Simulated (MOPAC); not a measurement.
A run for MOPAC: PM3 on C2H7N (SMILES CCN), a point of a torsion scan.

```
PM3 1SCF PRECISE CHARGE=0 THREADS=1
C2H7N

C      1.03319647 1     0.44924947 1    -0.01213621 1
C     -0.09430751 1    -0.55649081 1    -0.21770896 1
N     -1.38035956 1     0.11367948 1    -0.07422050 1
H      1.99800701 1    -0.04926717 1    -0.05663002 1
H      1.00016109 1     1.21775240 1    -0.78114542 1
H      0.92165994 1     0.92786609 1     0.95609062 1
H     -0.03070777 1    -1.32241270 1     0.56035652 1
H      0.02791018 1    -1.05774465 1    -1.19208641 1
H     -1.61321529 1     0.61243100 1    -0.92699213 1
H     -2.11798454 1    -0.56568292 1     0.07896812 1
```

Output:

```
*******************************************************************************
 **                                                                           **
 **                              MOPAC v23.2.5                                **
 **                                                                           **
 *******************************************************************************
 ** MOPAC's Digital Object Identifier: https://doi.org/10.5281/zenodo.6511958 **
 **                                                                           **
 ** Please cite the open-source release paper for use of this MOPAC version:  **
 ** J. E. Moussa and J. J. P. Stewart (2026)                                  **
 ** MOPAC: An open-source semiempirical molecular orbital program             **
 ** J. Open Source Softw., 11(119), 8025, https://doi.org/10.21105/joss.08025 **
 *******************************************************************************

                              PM3 CALCULATION RESULTS

 *******************************************************************************
 *  PM3        - The PM3 Hamiltonian to be used
 *
 *
 *
 *                 CHARGE ON SYSTEM = 0
 *
 *
 *
 *  PRECISE    - TIGHTER CRITERIA TO BE USED
 *  1SCF       - DO 1 SCF AND THEN STOP
 *  THREADS=1  - MULTI-THREADING NOT USED
 *  T=         - A TIME OF 172800.0 SECONDS REQUESTED
 *  DUMP=N     - RESTART FILE WRITTEN EVERY 7200.0 SECONDS REQUESTED
 *******************************************************************************
PM3 1SCF PRECISE CHARGE=0 THREADS=1
 C2H7N

   ATOM   CHEMICAL          X               Y               Z
  NUMBER   SYMBOL      (ANGSTROMS)     (ANGSTROMS)     (ANGSTROMS)

     1       C          1.03319647  *   0.44924947  *  -0.01213621  *
     2       C         -0.09430751  *  -0.55649081  *  -0.21770896  *
     3       N         -1.38035956  *   0.11367948  *  -0.07422050  *
     4       H          1.99800701  *  -0.04926717  *  -0.05663002  *
     5       H          1.00016109  *   1.21775240  *  -0.78114542  *
     6       H          0.92165994  *   0.92786609  *   0.95609062  *
     7       H         -0.03070777  *  -1.32241270  *   0.56035652  *
     8       H          0.02791018  *  -1.05774465  *  -1.19208641  *
     9       H         -1.61321529  *   0.61243100  *  -0.92699213  *
    10       H         -2.11798454  *  -0.56568292  *   0.07896812  *



          CARTESIAN COORDINATES

    NO.       ATOM           X           Y           Z

     1         C          1.0332      0.4492     -0.0121
     2         C         -0.0943     -0.5565     -0.2177
     3         N         -1.3804      0.1137     -0.0742
     4         H          1.9980     -0.0493     -0.0566
     5         H          1.0002      1.2178     -0.7811
     6         H          0.9217      0.9279      0.9561
     7         H         -0.0307     -1.3224      0.5604
     8         H          0.0279     -1.0577     -1.1921
     9         H         -1.6132      0.6124     -0.9270
    10         H         -2.1180     -0.5657      0.0790

  H: (PM3): J. J. P. STEWART, J. COMP. CHEM. 10, 209 (1989).
  C: (PM3): J. J. P. STEWART, J. COMP. CHEM. 10, 209 (1989).
  N: (PM3): J. J. P. STEWART, J. COMP. CHEM. 10, 209 (1989).

           Empirical Formula: C2 H7 N  =    10 atoms



      MOLECULAR POINT GROUP   :   C1


      RHF CALCULATION, NO. OF DOUBLY OCCUPIED LEVELS = 10


 -------------------------------------------------------------------------------
 PM3 1SCF PRECISE CHARGE=0 THREADS=1
 C2H7N



     1SCF WAS SPECIFIED, SO BFGS WAS NOT USED
     SCF FIELD WAS ACHIEVED


                              PM3 CALCULATION
                                                       MOPAC v23.2.5 Linux




          FINAL HEAT OF FORMATION =         -9.78244 KCAL/MOL =     -40.92974 KJ/MOL


          COSMO AREA              =         91.39 SQUARE ANGSTROMS
          COSMO VOLUME            =         73.36 CUBIC ANGSTROMS

          IONIZATION POTENTIAL    =          9.440629 EV
          HOMO LUMO ENERGIES (EV) =         -9.441  3.026
          NO. OF FILLED LEVELS    =         10
          MOLECULAR WEIGHT        =         45.0840         POINT GROUP:  C1

          MOLECULAR DIMENSIONS (Angstroms)

            Atom       Atom       Distance
            H    10    H     4     4.15048
            H     8    H     6     2.86805
            H     5    H     7     2.66227


          SCF CALCULATIONS        =          1





   ATOM   CHEMICAL          X               Y               Z
  NUMBER   SYMBOL      (ANGSTROMS)     (ANGSTROMS)     (ANGSTROMS)

     1       C          1.03319647  *   0.44924947  *  -0.01213621  *
     2       C         -0.09430751  *  -0.55649081  *  -0.21770896  *
     3       N         -1.38035956  *   0.11367948  *  -0.07422050  *
     4       H          1.99800701  *  -0.04926717  *  -0.05663002  *
     5       H          1.00016109  *   1.21775240  *  -0.78114542  *
     6       H          0.92165994  *   0.92786609  *   0.95609062  *
     7       H         -0.03070777  *  -1.32241270  *   0.56035652  *
     8       H          0.02791018  *  -1.05774465  *  -1.19208641  *
     9       H         -1.61321529  *   0.61243100  *  -0.92699213  *
    10       H         -2.11798454  *  -0.56568292  *   0.07896812  *

                             CARTESIAN COORDINATES

   1    C        1.033196470     0.449249470    -0.012136210
   2    C       -0.094307510    -0.556490810    -0.217708960
   3    N       -1.380359560     0.113679480    -0.074220500
   4    H        1.998007010    -0.049267170    -0.056630020
   5    H        1.000161090     1.217752400    -0.781145420
   6    H        0.921659940     0.927866090     0.956090620
   7    H       -0.030707770    -1.322412700     0.560356520
   8    H        0.027910180    -1.057744650    -1.192086410
   9    H       -1.613215290     0.612431000    -0.926992130
  10    H       -2.117984540    -0.565682920     0.078968120


           Empirical Formula: C2 H7 N  =    10 atoms



      MOLECULAR POINT GROUP   :   C1


                  EIGENVALUES
 -35.75530 -27.06091 -21.04939 -16.59381 -16.06955 -14.43044 -13.28509 -12.87601
 -11.99611  -9.44063   3.02577   3.70704   3.92842   4.07820   4.58200   4.63520
   4.81937   5.41812   5.71803


              NET ATOMIC CHARGES AND DIPOLE CONTRIBUTIONS

  ATOM NO.   TYPE          CHARGE      No. of ELECS.   s-Pop       p-Pop
    1          C          -0.111021        4.1110     1.13695     2.97407
    2          C          -0.099363        4.0994     1.16877     2.93059
    3          N          -0.035409        5.0354     1.45564     3.57977
    4          H           0.038720        0.9613     0.96128
    5          H           0.037823        0.9622     0.96218
    6          H           0.050958        0.9490     0.94904
    7          H           0.049286        0.9507     0.95071
    8          H           0.026584        0.9734     0.97342
    9          H           0.020385        0.9796     0.97961
   10          H           0.022036        0.9780     0.97796
 DIPOLE           X         Y         Z       TOTAL
 POINT-CHG.     0.122    -0.002     0.103     0.159
 HYBRID        -0.141    -0.904    -1.112     1.440
 SUM           -0.019    -0.907    -1.009     1.357


          ATOMIC ORBITAL ELECTRON POPULATIONS

     Atom    s        px        py        pz
    1  C   1.13695   0.96942   0.98581   1.01885
    2  C   1.16877   0.95370   0.98098   0.99591
    3  N   1.45564   0.96615   1.23933   1.37430
    4  H   0.96128
    5  H   0.96218
    6  H   0.94904
    7  H   0.95071
    8  H   0.97342
    9  H   0.97961
   10  H   0.97796

 **********************
 *                    *
 * JOB ENDED NORMALLY *
 *                    *
 **********************




 == MOPAC DONE ==
```

The run finished.

Cost: roughly 0.020 core-seconds.
